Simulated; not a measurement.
In DFT-LDA with PAW potentials, Bi in the A7 (α-As type) structure (R-3m) relaxes to a = 4.494 Å, c = 11.499 Å.

Electronic character: no gap, with almost no states at the Fermi level (zero-gap or semimetallic).

Measured, for comparison: V (Å³/atom) 35.13 [static lattice; 0 K; as given in K. Lejaeghere, V. Van Speybroeck, G. Van Oost et al., Critical reviews in solid state and materials sciences (2013), arXiv:1204.2733] against 33.51. The calculation is for a static lattice.

The cell was relaxed with LDA under the symmetry of its start. Axis ratios of metals converge slowly with the k-mesh, so a and c are less sure than the volume. Scalar-relativistic: spin–orbit coupling is off unless named, which matters more the heavier the elements.

Potentials: the earlier of the program's two PAW sets. The files were generated under PBE; for other functionals the program regenerates the frozen cores, and for LDA and PBEsol the local potential too.
